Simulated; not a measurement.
# The cluster SiB2: one molecule under many settings

How do the results and run time of the cluster SiB2 respond when the settings are drawn wide?

The runs use an electronic-structure code, Gaussian basis; the settings change from run to run.

1 further run of the same task is left out (set aside as unsound or not needed). Runs told in other sessions of the task aren't counted.

## 1. The geometry

The structure was relaxed beforehand with r2SCAN-D4 in a triple-zeta def2 set.

3 atoms, charge 0, spin multiplicity 1.

Atoms are counted from 1 here; the program's logs count them from 0.

Bond lengths: B1–B2 1.510 Å, B1–Si3 1.896 Å, B2–Si3 1.896 Å. Angles: B2–B1–Si3 66.5°, B1–B2–Si3 66.5°, B1–Si3–B2 46.9°.

## 2. wB97M-V/def2-mTZVP

Options: charge +1, multiplicity 2, restricted open-shell orbitals, a grid of angular degree 23.

Input file in.yaml:

```yaml
crystal:
  periodic: [false, false, false]
  atoms:
    - {symbol: B, position_ang: [0.028393, 0.855917, 0.415395]}
    - {symbol: B, position_ang: [-0.645680, 0.085164, -0.694117]}
    - {symbol: Si, position_ang: [0.617287, -0.941081, 0.278721]}
basis:
  gaussian: {orbitals: def2-mTZVP, final_grid: {core_spheres: 8, valence_spheres: 7, degree: 23}}
total_charge: 1
magnetization: {spin_polarized: false, initial_magnetization: 1}
hamiltonian: {xc: {name: wB97M-V}}
scf: {omitted_lower_state_checks: [starts]}
output: {forces: true}
```

Launch:

```sh
> dft run in.yaml --threads 4 --pin off --events-out ev --progress --plain --max-ram 3916MiB
```

The log of the run (excerpt; [...] marks lines left out):

```text
Functional definition: wB97M-V
  name "wB97M-V"
  cite "Mardirossian & Head-Gordon, J. Chem. Phys. 144, 214110 (2016) doi:10.1063/1.4952647"
  cite "Becke, J. Chem. Phys. 107, 8554 (1997) doi:10.1063/1.475007"
  cite "Vydrov & Van Voorhis, J. Chem. Phys. 133, 244103 (2010) doi:10.1063/1.3521275"
  # Of w^i u^j: cxij and so on, Table III.
[...]
  gx(w, u) = 1 - cx + cx01*u + cx10*w
  gss(w, u) = css00 + css04*u^4 + css10*w + css20*w^2 + css43*w^4*u^3
  gos(w, u) = cos00 + cos10*w + (cos20 + cos21*u)*w^2 + (cos60 + cos61*u)*w^6
[...]
      + integral(e_c_pw_mod_opposite_spin*gos(b97_w_opposite, b97_u_opposite)) + vv10(b, c)
[...]
531 factors; integrals over basis functions are off by at most 8.5e-4 eV
140 factors; integrals over basis functions are off by at most 1.1e-5 eV
[...]
mean field -9214.13427828 eV, -338.6131891623 hartree, gradient 1.9e-5 eV, S^2 0.750000; 0 other end points of the search recorded, 0 dependent functions left out
[...]
reference -9214.13431863 eV, -338.6131906452 hartree; 12, 11 occupied and 48, 49 virtual orbitals, 531 factors
Total energy: -9214.13431863 eV, -338.6131906452 hartree
Atom 0 at     0.028393     0.855917     0.415395 Å, force     0.349165     0.408352     0.578796 eV/Å
Atom 1 at    -0.645680     0.085164    -0.694117 Å, force    -0.355992    -0.397943    -0.581879 eV/Å
Atom 2 at     0.617287    -0.941081     0.278721 Å, force     0.006828    -0.010409     0.003083 eV/Å
Dipole moment:    -0.024547     0.037423    -0.011084 e Å
Checks for a lower state left out: starts
```

Run time: 2.5 s. Hardware: 4 threads of Arm Neoverse N1, shared host.

Largest force 0.790 eV/Å.

## 3. r2SCAN0/6-31G*

Set apart from the defaults: unrestricted orbitals, atoms shaken by 0.03 Å, relativity set to scalar.

Input file in.yaml:

```yaml
crystal:
  periodic: [false, false, false]
  atoms:
    - {symbol: B, position_ang: [0.036940, 0.854602, 0.404385]}
    - {symbol: B, position_ang: [-0.669619, 0.066456, -0.682846]}
    - {symbol: Si, position_ang: [0.619380, -0.962717, 0.325480]}
basis:
  gaussian: {orbitals: "6-31G*"}
magnetization: {spin_polarized: true, initial_magnetization: 0}
hamiltonian: {xc: {name: r2SCAN0}, pseudopotentials: {relativity: scalar}}
scf: {omitted_lower_state_checks: [starts]}
output: {forces: true}
```

Same command.

The log of the run (excerpt; [...] marks lines left out):

```text
Functional definition: r2SCAN0
  name "r2SCAN0"
  cite "Bursch, Neugebauer, Ehlert & Grimme, J. Chem. Phys. 156, 134105 (2022) doi:10.1063/5.0086040"
  cite "Furness, Kaplan, Ning, Perdew & Sun, J. Phys. Chem. Lett. 11, 8208 (2020) doi:10.1021/acs.jpclett.0c02405"
  cite "Furness, Kaplan, Ning, Perdew & Sun, J. Phys. Chem. Lett. 11, 9248 (2020) doi:10.1021/acs.jpclett.0c03077"
  parent r2scan
[...]
447 factors; integrals over basis functions are off by at most 1.3e-3 eV
[...]
mean field -9236.67798385 eV, -339.4416550613 hartree, gradient 2.4e-5 eV, S^2 0.709317; 2 other end points of the search recorded, 0 dependent functions left out
[...]
reference -9236.67799086 eV, -339.4416553188 hartree; 12, 12 occupied and 37, 37 virtual orbitals, 447 factors
Total energy: -9236.67799086 eV, -339.4416553188 hartree
Relativity: scalar
Atom 0 at     0.036940     0.854602     0.404385 Å, force     0.342849     0.000707     0.376677 eV/Å
Atom 1 at    -0.669619     0.066456    -0.682846 Å, force     0.066336    -0.536656    -0.139299 eV/Å
Atom 2 at     0.619380    -0.962717     0.325480 Å, force    -0.409185     0.535948    -0.237379 eV/Å
Dipole moment:     0.083495    -0.133799     0.038778 e Å
Checks for a lower state left out: starts
```

It took 6 s on 4 threads of Arm Neoverse N1, shared host.

Largest force 0.715 eV/Å, dipole 0.78 D, ⟨S²⟩ 0.709. The spin excess of 0.71 shows a contaminated determinant.

## 4. SVWN5/x2c-TZVPPall

This run has multiplicity 3, coordinates scaled by 1.25, a grid of angular degree 23.

Input file in.yaml:

```yaml
crystal:
  periodic: [false, false, false]
  atoms:
    - {symbol: B, position_ang: [0.035492, 1.069897, 0.519244]}
    - {symbol: B, position_ang: [-0.807100, 0.106455, -0.867646]}
    - {symbol: Si, position_ang: [0.771609, -1.176352, 0.348402]}
basis:
  gaussian: {orbitals: x2c-TZVPPall, final_grid: {core_spheres: 8, valence_spheres: 7, degree: 23}}
magnetization: {spin_polarized: true, initial_magnetization: 2}
hamiltonian: {xc: {name: SVWN5}}
output: {forces: true}
```

The command is unchanged.

The log of the run (excerpt; [...] marks lines left out):

```text
Functional definition: SVWN5
  name "SVWN5"
  cite "Dirac, Proc. Camb. Phil. Soc. 26, 376 (1930) doi:10.1017/S0305004100016108"
  cite "Slater, Phys. Rev. 81, 385 (1951) doi:10.1103/PhysRev.81.385"
  cite "Vosko, Wilk & Nusair, Can. J. Phys. 58, 1200 (1980) doi:10.1139/p80-159"
[...]
642 factors; their error is unknown
[...]
mean field -9192.31834433 eV, -337.8114683769 hartree, gradient 1.5e-9 eV, S^2 2.019590; 14 other end points of the search recorded, 0 dependent functions left out
[...]
reference -9192.31837815 eV, -337.8114696198 hartree; 13, 11 occupied and 91, 93 virtual orbitals, 642 factors
Total energy: -9192.31837815 eV, -337.8114696198 hartree
Relativity: scalar
Atom 0 at     0.035492     1.069897     0.519244 Å, force    -1.046594    -3.225894    -2.631144 eV/Å
Atom 1 at    -0.807100     0.106455    -0.867646 Å, force     2.567743     0.906834     3.317984 eV/Å
Atom 2 at     0.771609    -1.176352     0.348402 Å, force    -1.521149     2.319059    -0.686840 eV/Å
Dipole moment:     0.189939    -0.289570     0.085763 e Å
```

It took 5 s on 4 threads of Arm Neoverse N1, shared host.

Largest force 4.292 eV/Å, dipole 1.71 D, ⟨S²⟩ 2.020.

## 5. wB97X-V/pcseg-2

Options: relativity set to scalar.

Input file in.yaml:

```yaml
crystal:
  periodic: [false, false, false]
  atoms:
    - {symbol: B, position_ang: [0.028393, 0.855917, 0.415395]}
    - {symbol: B, position_ang: [-0.645680, 0.085164, -0.694117]}
    - {symbol: Si, position_ang: [0.617287, -0.941081, 0.278721]}
basis:
  gaussian: {orbitals: pcseg-2}
hamiltonian: {xc: {name: wB97X-V}, pseudopotentials: {relativity: scalar}}
output: {forces: true}
```

Same command.

The log of the run (excerpt; [...] marks lines left out):

```text
Functional definition: wB97X-V
  name "wB97X-V"
  cite "Mardirossian & Head-Gordon, Phys. Chem. Chem. Phys. 16, 9904 (2014) doi:10.1039/C3CP54374A"
  cite "Becke, J. Chem. Phys. 107, 8554 (1997) doi:10.1063/1.475007"
  cite "Vydrov & Van Voorhis, J. Chem. Phys. 133, 244103 (2010) doi:10.1063/1.3521275"
[...]
      + integral(e_c_pw_opposite_spin*poly(b97_u_opposite, cos0, cos1)) + vv10(b, c)
614 factors; their error is unknown
133 factors; integrals over basis functions are off by at most 1.0e-4 eV
[...]
mean field -9237.82499410 eV, -339.4838069103 hartree, gradient 1.9e-5 eV, S^2 0.000000; 0 other end points of the search recorded, 0 dependent functions left out
[...]
reference -9237.82499250 eV, -339.4838068516 hartree; 12, 12 occupied and 82, 82 virtual orbitals, 614 factors
Total energy: -9237.82499250 eV, -339.4838068516 hartree
Relativity: scalar
Atom 0 at     0.028393     0.855917     0.415395 Å, force    -0.199894    -0.301567    -0.361705 eV/Å
Atom 1 at    -0.645680     0.085164    -0.694117 Å, force     0.254620     0.218135     0.386416 eV/Å
Atom 2 at     0.617287    -0.941081     0.278721 Å, force    -0.054726     0.083432    -0.024710 eV/Å
Dipole moment:     0.098514    -0.150188     0.044481 e Å
```

Run time: 2.5 s. Hardware: 4 threads of Arm Neoverse N1, shared host.

Largest force 0.512 eV/Å, dipole 0.89 D.

## 6. The runs in one table

```csv
level,charge,multiplicity,geometry,functions,energy (eV),time
wB97M-V/def2-mTZVP,1,2,relaxed,60,-9214.134,2.5 s
r2SCAN0/6-31G*,0,1,shaken,49,-9236.678,6 s
SVWN5/x2c-TZVPPall,0,3,scaled,104,-9192.318,5 s
wB97X-V/pcseg-2,0,1,relaxed,94,-9237.825,2.5 s
```

## 7. Summary of results

```
quantity                      value
    runs                          4
quickest  wB97M-V/def2-mTZVP, 2.5 s
 slowest        r2SCAN0/6-31G*, 6 s
```

**Reading.** The runs differ in state or geometry as well as level, so their energies can't be set against each other. r2SCAN0/6-31G* took 2 times as long as wB97M-V/def2-mTZVP. The jobs differ in tasks and options as well as level. At the r2SCAN-D4/def2-TZVP geometry and in the same state, the sound runs without point charges leave forces up to 0.51 eV/Å (wB97X-V/pcseg-2), against 0.7 eV/Å where the atoms were moved.
